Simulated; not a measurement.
Rock-salt KI, relaxed (plane waves) with several semilocal functionals. Each gives its own volume and its own elastic constant C11:

```tsv
level	V0 (Å³/atom)	elastic constant C11 (GPa)	ln V0	ln C11
LDA	39.609	40.33	3.6791	3.6971
PBEsol	43.006	29.60	3.7613	3.3878
PBE	46.304	24.10	3.8352	3.1822
```

Task: Fit a straight line to ln C11 against ln V0. What does it predict for r²SCAN, whose volume is 44.590 Å³/atom?

Result: With x = ln V0 and y = ln C11: means 3.75853 and 3.42237; Σ(Δx Δy) = -0.04033, Σ(Δx²) = 0.01220, so the slope is -3.31. At x = 3.7975 the line gives y = 3.42237 + (-3.31) × (3.7975 − 3.75853) = 3.2934, or 26.93 GPa. The run with r²SCAN gives 30.39 GPa, +12.8 % from the line. The rows used scatter about it by up to 2.5 %, while the largest value lies 67 % above the smallest.

Measured: 27.6 GPa (measured, temperature not stated, not corrected to a static lattice; as tabulated in Oses et al. (2018), arXiv:1811.08464).

The program's density-functional and Hartree–Fock values are scalar-relativistic unless marked +SOC, with PAW data made under PBE.

The program is a quantum-chemistry and plane-wave code.
